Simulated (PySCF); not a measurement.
# Cohesive energy of rock-salt KCl: levels of theory against measurement

Reference value: 3.37 ± 0.007 eV/atom (measured, zero-point energy (Debye estimate) added; relative to neutral atoms; as tabulated in Doll and Stoll (1997), arXiv:cond-mat/9707218).

Task: Which of these levels comes closest to the reference, going by the central values?
A. PBE (PySCF)
B. Hartree–Fock (PySCF)
C. MP2 (PySCF)

Result: C, MP2 (PySCF)

```json
[
 {"level (code)": "PBE (PySCF)", "value (eV/atom)": "3.13 ± 0.04", "cell (Å³/atom)": "32.45", "error (eV/atom)": "-0.24"},
 {"level (code)": "Hartree–Fock (PySCF)", "value (eV/atom)": "2.64 ± 0.04", "cell (Å³/atom)": "34.50", "error (eV/atom)": "-0.73"},
 {"level (code)": "MP2 (PySCF)", "value (eV/atom)": "3.51 ± 0.1", "cell (Å³/atom)": "29.38", "error (eV/atom)": "+0.14"}
]
```

Closest of the ranked levels: MP2 (+0.14 eV/atom). Farthest off among them: Hartree–Fock (-0.73 eV/atom). Within 0.3 eV/atom: PBE, MP2. The order of these two isn't settled, since MP2's lead over PBE is no larger than its bar; Hartree–Fock is clearly the farthest off.

A ± on a computed value is a rough bar: the spread of its extrapolation, a floor set from checks against published values, or a statistical error. Each level is taken at its own relaxed cell.

Differences are worked out from the printed values.
